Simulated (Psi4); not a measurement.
**C2H5F (SMILES CCF): TPSS/aug-cc-pVDZ**

Aim: the energy change on altering one bond length of C2H5F at TPSS/aug-cc-pVDZ, from 2 runs. 

The calculation is run with Psi4 1.11.

1 further run of the same task is left out (set aside as unsound or not needed).

**Experimental background.**

NIST CCCBDB quotes, for the gas: dipole moment 1.96 D.

How close the calculation comes is told below.

**1. Starting point**

The species is C2H5F (8 atoms), meant as a singlet with charge 0. SMILES: `CCF`. Geometry: relaxed at PBE0-D4/def2-TZVP.

Bond lengths: C1–C2 1.504 Å, C2–F3 1.386 Å, C1–H4 1.093 Å, C1–H5 1.092 Å, C1–H6 1.091 Å, C2–H7 1.094 Å, C2–H8 1.094 Å. Some angles: C1–C2–F3 110.1°, C1–C2–H7 111.6°, C1–C2–H8 111.6°, F3–C2–H7 107.4°, F3–C2–H8 107.4°, C2–C1–H4 109.9°, C2–C1–H5 110.8°, C2–C1–H6 110.8°, H7–C2–H8 108.6°, H4–C1–H5 108.4°.

**2. The energy at TPSS/aug-cc-pVDZ**

c2h5f.in reads:

```
memory 1600 mb

molecule m {
  0 1
  C     -0.431700     0.566900    -0.264600
  C      0.378400    -0.599100     0.230500
  F      1.663300    -0.186400     0.546500
  H     -1.443900     0.237400    -0.512600
  H      0.018600     0.998500    -1.160400
  H     -0.500300     1.343000     0.499800
  H      0.464000    -1.381500    -0.529800
  H     -0.056300    -1.036000     1.134800
  symmetry c1
  no_reorient
  no_com
}

set globals {
  basis                aug-cc-pVDZ
  puream               true
  e_convergence        1e-09
  d_convergence        1e-08
  scf_type             pk
  dft_radial_points    99
  dft_spherical_points 590
}

E, wfn = energy('tpss', return_wfn=True)
oeprop(wfn, 'LOWDIN_CHARGES', 'QUADRUPOLE', 'MULLIKEN_CHARGES', title='TPSS')
```

Launch:

```sh
$ psi4 -i c2h5f.in -o c2h5f.out -n 1
```

c2h5f.out:

```text
[...]
  Running in c1 symmetry.
[...]
  Nuclear repulsion =   79.415969119109732
[...]
  Multiplicity = 1
[...]
  Nalpha       = 13
  Nbeta        = 13
[...]
    Number of basis functions: 114
[...]
   @RKS iter   1:  -178.72676457432260   -1.93063e-01   7.43032e-03 DIIS/ADIIS
[...]
   @RKS iter  11:  -179.10545395652838   -7.81597e-12   2.65757e-09 DIIS
[...]
    Orbital Energies [Eh]
    ---------------------
    Doubly Occupied:
       1A    -24.414737     2A    -10.071883     3A    -10.001143
       4A     -1.116588     5A     -0.712974     6A     -0.582293
       7A     -0.451277     8A     -0.450345     9A     -0.404709
      10A     -0.357413    11A     -0.354619    12A     -0.292721
      13A     -0.288595
[...]
  @RKS Final Energy:  -179.10545395652838
   => Energetics <=
    Nuclear Repulsion Energy =             79.4159691191097323
    One-Electron Energy =                -402.1367520209214490
    Two-Electron Energy =                 166.8301669323480496
    DFT Exchange-Correlation Energy =     -23.2148379870647084
    Empirical Dispersion Energy =           0.0000000000000000
    VV10 Nonlocal Energy =                  0.0000000000000000
    Total Energy =                       -179.1054539565283790
[...]
 Multipole Moments:
 ------------------------------------------------------------------------------------
     Multipole            Electronic (a.u.)      Nuclear  (a.u.)        Total (a.u.)
 ------------------------------------------------------------------------------------
 L = 1.  Multiply by 2.5417464519 to convert [e a0] to [Debye]
 Dipole X            :        -25.5074249           24.8158835           -0.6915414
 Dipole Y            :          3.0930604           -3.2302978           -0.1372374
 Dipole Z            :         -8.0219083            7.8342376           -0.1876707
 Magnitude           :                                                    0.7295779
 L = 2.  Multiply by 1.3450342976 to convert [e a0^2] to [Debye ang]
 Quadrupole XX       :       -121.8144384          105.0977580          -16.7166804
 Quadrupole XY       :         25.7756892          -25.7035782            0.0721110
[...]
  Mulliken Charges: (a.u.)
   Center  Symbol    Alpha    Beta     Spin     Total
       1     C     2.77285  2.77285  0.00000  0.45431
       2     C     2.53898  2.53898  0.00000  0.92204
       3     F     4.71233  4.71233  0.00000 -0.42466
       4     H     0.56158  0.56158  0.00000 -0.12317
       5     H     0.57313  0.57313  0.00000 -0.14627
       6     H     0.57323  0.57323  0.00000 -0.14645
       7     H     0.63397  0.63397  0.00000 -0.26794
       8     H     0.63393  0.63393  0.00000 -0.26786
   Total alpha = 13.00000, Total beta = 13.00000, Total charge =  0.00000
[...]
```

Run time: 87 s. Hardware: 1 thread of AMD EPYC 7R43 (Zen 3), shared host; peak memory 0.7 GiB.

**3. The distorted shape, same level**

input.inp reads:

```
memory 1.6 GB

molecule {
  0 1
  C     -0.656833     0.351117     0.183265
  C      0.153267    -0.814883     0.678365
  F      1.438167    -0.402183     0.994365
  H     -1.669033     0.021617    -0.064735
  H      0.018600     0.998500    -1.160400
  H     -0.725433     1.127217     0.947665
  H      0.238867    -1.597283    -0.081935
  H     -0.281433    -1.251783     1.582665
  symmetry c1
}

set {
  basis aug-cc-pVDZ
  puream true
  e_convergence 1e-09
  d_convergence 1e-08
  scf_type pk
  dft_radial_points 99
  dft_spherical_points 590
}

energy_value, wavefunction = energy('tpss', return_wfn=True)
oeprop(wavefunction, 'LOWDIN_CHARGES', 'WIBERG_LOWDIN_INDICES', 'MULLIKEN_CHARGES')
```

Launch:

```sh
$ psi4 -i input.inp -o input.out -n 1
```

input.out:

```text
[...]
  Running in c1 symmetry.
[...]
  Nuclear repulsion =   77.849467928533969
[...]
  Multiplicity = 1
[...]
  Nalpha       = 13
  Nbeta        = 13
[...]
    Number of basis functions: 114
[...]
   @RKS iter   1:  -178.57802267109474   -1.55923e-01   7.77689e-03 ADIIS/DIIS
[...]
   @RKS iter  12:  -179.03551378905135   -2.72848e-12   2.83124e-09 DIIS
[...]
    Orbital Energies [Eh]
    ---------------------
    Doubly Occupied:
       1A    -24.418033     2A    -10.080581     3A    -10.042822
       4A     -1.119910     5A     -0.712224     6A     -0.576598
       7A     -0.456293     8A     -0.449383     9A     -0.408803
      10A     -0.364326    11A     -0.313515    12A     -0.297973
      13A     -0.280030
[...]
  @RKS Final Energy:  -179.03551378905135
   => Energetics <=
    Nuclear Repulsion Energy =             77.8494679285339686
    One-Electron Energy =                -398.9143154961495839
    Two-Electron Energy =                 165.1074009672269085
    DFT Exchange-Correlation Energy =     -23.0780671886626223
    Empirical Dispersion Energy =           0.0000000000000000
    VV10 Nonlocal Energy =                  0.0000000000000000
    Total Energy =                       -179.0355137890513504
[...]
 Multipole Moments:
 ------------------------------------------------------------------------------------
     Multipole            Electronic (a.u.)      Nuclear  (a.u.)        Total (a.u.)
 ------------------------------------------------------------------------------------
 L = 1.  Multiply by 2.5417464519 to convert [e a0] to [Debye]
 Dipole X            :          4.3448893           -5.0924891           -0.7475998
 Dipole Y            :         -1.0737309            0.8059324           -0.2677985
 Dipole Z            :          2.1813803           -2.1655805            0.0157997
 Magnitude           :                                                    0.7942739
[...]
  Mulliken Charges: (a.u.)
   Center  Symbol    Alpha    Beta     Spin     Total
       1     C     2.95758  2.95758  0.00000  0.08485
       2     C     2.53559  2.53559  0.00000  0.92882
       3     F     4.70941  4.70941  0.00000 -0.41883
       4     H     0.56836  0.56836  0.00000 -0.13671
       5     H     0.39442  0.39442  0.00000  0.21116
       6     H     0.57948  0.57948  0.00000 -0.15896
       7     H     0.62475  0.62475  0.00000 -0.24950
       8     H     0.63042  0.63042  0.00000 -0.26084
   Total alpha = 13.00000, Total beta = 13.00000, Total charge =  0.00000
[...]
```

Run time: 91 s. Hardware: 1 thread of AMD EPYC 7R43 (Zen 3), shared host; peak memory 0.7 GiB.

**4. Results**

At TPSS/aug-cc-pVDZ:

| quantity | value |
| --- | --- |
| first shape: total energy | -179.10545 Eh |
| first shape: dipole moment | 1.85 D |
| first shape: HOMO energy | -7.85 eV |
| first shape: LUMO energy | -0.33 eV |
| first shape: HOMO–LUMO gap | 7.52 eV |
| distorted shape: total energy | -179.03551 Eh |
| distorted shape: dipole moment | 2.02 D |
| distorted shape: HOMO energy | -7.62 eV |
| distorted shape: LUMO energy | -1.31 eV |
| distorted shape: HOMO–LUMO gap | 6.31 eV |
| energy change with the C1–H5 bond stretched from 1.092 to 1.637 Å | 1.903 eV |

**Reading.** With the C1–H5 bond stretched from 1.092 to 1.637 Å the energy rises by 1.90 eV (44 kcal/mol). The first shape isn't relaxed at this level, so the change isn't measured from a minimum. Experiment gives 1.96 D for the dipole moment (NIST CCCBDB), so the computed value is 0.11 D (5 %) too low.
